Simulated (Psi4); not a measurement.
# B3LYP/6-31G(d) (spherical functions) run of C3H6O (SMILES C1COC1)

What is the vertical ionisation energy of C3H6O at B3LYP/6-31G* (spherical functions)? 

The calculation is run with Psi4 1.11.

1 further run of the same task is left out (set aside as unsound or not needed).

**The experiment to reproduce.**

From NIST CCCBDB, for the gas: dipole moment 1.94 D.

The runs below are set against these values where they give the same quantity.

## (1) The structure to begin with

C3H6O has 10 atoms, charge 0, and is taken as a singlet. SMILES: `C1COC1`. The shape is that of a PBE0-D4/def2-TZVP optimisation.

Bond lengths: C1–C2 1.532 Å, C2–O3 1.434 Å, C1–C4 1.532 Å, O3–C4 1.434 Å, C1–H5 1.089 Å, C1–H6 1.089 Å, C2–H7 1.095 Å, C2–H8 1.095 Å, C4–H9 1.095 Å, C4–H10 1.095 Å. Some angles: C1–C2–O3 91.9°, C2–C1–C4 84.4°, C2–O3–C4 91.7°, C1–C4–O3 91.9°, C1–C2–H7 115.7°, C1–C2–H8 115.8°, O3–C2–H7 111.7°, O3–C2–H8 111.8°, C2–C1–H5 115.3°, C2–C1–H6 115.5°.

## (2) A single-point energy at B3LYP/6-31G(d) (spherical functions)

File c3h6o_ase.py:

```python
import numpy as np
from ase.calculators.psi4 import Psi4
from ase import Atoms

mol = Atoms(['C', 'C', 'O', 'C', 'H', 'H', 'H', 'H', 'H', 'H'], positions=[
    [-0.599130, 0.517750, -0.075190],
    [-0.419380, -0.997090, 0.061270],
    [1.008280, -0.871970, 0.109830],
    [0.930030, 0.555770, 0.001820],
    [-1.025190, 0.851830, -1.020120],
    [-1.121860, 1.003500, 0.747450],
    [-0.819130, -1.441330, 0.978800],
    [-0.745780, -1.595590, -0.795340],
    [1.348230, 1.052830, 0.883310],
    [1.443940, 0.924300, -0.891830],
])
calc = Psi4(atoms=mol, method='b3lyp', basis='6-31G*', memory='1600MB', num_threads=1, charge=0, multiplicity=1, label='c3h6o')
calc.psi4.set_options({'puream': True, 'e_convergence': 1e-09, 'd_convergence': 1e-08, 'scf_type': 'pk', 'dft_radial_points': 99, 'dft_spherical_points': 590})
mol.calc = calc

print(f'energy: {mol.get_potential_energy():.6f} eV')
```

Run with:

```sh
$ python c3h6o_ase.py
```

c3h6o.dat (excerpt; [...] marks lines left out):

```text
[...]
  Running in c1 symmetry.
[...]
  Nuclear repulsion =  128.774432063293631
[...]
  Multiplicity = 1
[...]
  Nalpha       = 16
  Nbeta        = 16
[...]
    Number of basis functions: 68
[...]
   @RKS iter   1:  -192.88485881776094   -1.78306e-01   9.44583e-03 DIIS/ADIIS
[...]
   @RKS iter  10:  -193.10138404639926   -2.92744e-12   3.97951e-09 DIIS
[...]
    Orbital Energies [Eh]
    ---------------------
    Doubly Occupied:
       1A    -19.126616     2A    -10.222400     3A    -10.222394
       4A    -10.181544     5A     -1.037142     6A     -0.743129
       7A     -0.689130     8A     -0.558942     9A     -0.499964
      10A     -0.485250    11A     -0.438135    12A     -0.402131
      13A     -0.374349    14A     -0.329631    15A     -0.302027
      16A     -0.240863
[...]
  @RKS Final Energy:  -193.10138404639926
   => Energetics <=
    Nuclear Repulsion Energy =            128.7744320632936308
    One-Electron Energy =                -516.2516817401680100
    Two-Electron Energy =                 216.3534487620385107
    DFT Exchange-Correlation Energy =     -21.9775831315633603
    Empirical Dispersion Energy =           0.0000000000000000
    VV10 Nonlocal Energy =                  0.0000000000000000
    Total Energy =                       -193.1013840463992608
[...]
 Multipole Moments:
 ------------------------------------------------------------------------------------
     Multipole            Electronic (a.u.)      Nuclear  (a.u.)        Total (a.u.)
 ------------------------------------------------------------------------------------
 L = 1.  Multiply by 2.5417464519 to convert [e a0] to [Debye]
 Dipole X            :          1.6531463           -2.2287680           -0.5756217
 Dipole Y            :         -1.4298443            1.9276437            0.4977994
 Dipole Z            :          0.1747607           -0.2378433           -0.0630826
 Magnitude           :                                                    0.7636256
[...]
```

On the terminal:

```text
energy: -5254.556303 eV
```

Wall time 22 s (1 thread of Intel Xeon at 2.70GHz, shared host); peak memory 0.81 GiB.

## (3) The doublet cation, same level

File c3h6o.xyz:

```xyz
10
C3H6O
C     -0.599130     0.517750    -0.075190
C     -0.419380    -0.997090     0.061270
O      1.008280    -0.871970     0.109830
C      0.930030     0.555770     0.001820
H     -1.025190     0.851830    -1.020120
H     -1.121860     1.003500     0.747450
H     -0.819130    -1.441330     0.978800
H     -0.745780    -1.595590    -0.795340
H      1.348230     1.052830     0.883310
H      1.443940     0.924300    -0.891830
```

File job.py:

```python
import psi4

psi4.set_memory('1600 MB')
psi4.set_num_threads(1)
psi4.set_output_file('psi4.out', False)

with open('c3h6o.xyz') as f:
    atoms = ''.join(f.readlines()[2:])
molecule = psi4.geometry('1 2\n' + atoms + 'symmetry c1\nno_reorient\nno_com')

options = {'basis': '6-31G*', 'reference': 'uks', 'puream': True, 'e_convergence': 1e-09, 'd_convergence': 1e-08, 'scf_type': 'pk', 'dft_radial_points': 99, 'dft_spherical_points': 590, 'maxiter': 100}
psi4.set_options(options)

e_tot, wfn = psi4.energy("B3LYP", return_wfn=True)
psi4.oeprop(wfn, "MAYER_INDICES", "DIPOLE", "WIBERG_LOWDIN_INDICES")
print(f'total energy {e_tot:.8f} hartree = {e_tot * 27.211386:.5f} eV')
```

Run with:

```sh
$ python job.py
```

psi4.out (excerpt; [...] marks lines left out):

```text
[...]
  Running in c1 symmetry.
[...]
  Nuclear repulsion =  128.774432063293631
[...]
  Multiplicity = 2
[...]
  Nalpha       = 16
  Nbeta        = 15
[...]
    Number of basis functions: 68
[...]
   @UKS iter   1:  -192.64261654828965    6.39363e-02   6.92330e-03 ADIIS/DIIS
[...]
   @UKS iter  13:  -192.75684864870001   -3.41061e-12   7.32944e-09 DIIS
[...]
   @S^2 Observed:                7.539824265E-01
[...]
    Orbital Energies [Eh]
    ---------------------
    Alpha Occupied:
       1A    -19.525007     2A    -10.490843     3A    -10.490839
       4A    -10.413990     5A     -1.389289     6A     -1.009117
       7A     -0.973079     8A     -0.815832     9A     -0.794389
      10A     -0.767271    11A     -0.744380    12A     -0.671222
      13A     -0.647828    14A     -0.598017    15A     -0.585259
      16A     -0.567068
    Alpha Virtual:
      17A     -0.172262    18A     -0.114769    19A     -0.108063
      20A     -0.106375    21A     -0.058587    22A     -0.036435
      23A     -0.029971    24A     -0.023117    25A      0.037364
[...]
  @UKS Final Energy:  -192.75684864870001
   => Energetics <=
    Nuclear Repulsion Energy =            128.7744320632936308
    One-Electron Energy =                -507.3268439456444412
    Two-Electron Energy =                 207.4592670225240738
    DFT Exchange-Correlation Energy =     -21.6637037888732387
    Empirical Dispersion Energy =           0.0000000000000000
    VV10 Nonlocal Energy =                  0.0000000000000000
    Total Energy =                       -192.7568486487000143
[...]
 Multipole Moments:
 ------------------------------------------------------------------------------------
     Multipole            Electronic (a.u.)      Nuclear  (a.u.)        Total (a.u.)
 ------------------------------------------------------------------------------------
 L = 1.  Multiply by 2.5417464519 to convert [e a0] to [Debye]
 Dipole X            :        -12.4067432           12.5016155            0.0948722
 Dipole Y            :         10.7305796          -10.8123326           -0.0817530
 Dipole Z            :         -1.3201033            1.3385119            0.0184086
 Magnitude           :                                                    0.1265826
[...]
```

On the terminal:

```text
total energy -192.75684865 hartree = -5245.18101 eV
```

Run time: 34 s. Hardware: 1 thread of Intel Xeon at 2.70GHz, shared host; peak memory 0.79 GiB.

## (4) What came out

At B3LYP/6-31G* (spherical functions):

```
                                          quantity          value
                       singlet C3H6O: total energy  -193.10138 Eh
                      singlet C3H6O: dipole moment         1.94 D
                        singlet C3H6O: HOMO energy       -6.55 eV
                        singlet C3H6O: LUMO energy        2.47 eV
                      singlet C3H6O: HOMO–LUMO gap        9.02 eV
                      doublet cation: total energy  -192.75685 Eh
doublet cation: HOMO energy (highest over α and β)      -15.43 eV
 doublet cation: LUMO energy (lowest over α and β)      -12.17 eV
                              doublet cation: ⟨S²⟩          0.754
vertical ionisation energy (to the doublet cation)       9.375 eV
```

In words: The vertical ionisation energy comes to 9.38 eV (216 kcal/mol). The negative HOMO energy of the first species, 6.55 eV, lies 2.82 eV below that difference. At B3LYP/6-31G*: The measured dipole moment is 1.94 D (NIST CCCBDB); the computed value is within 0.01 D.
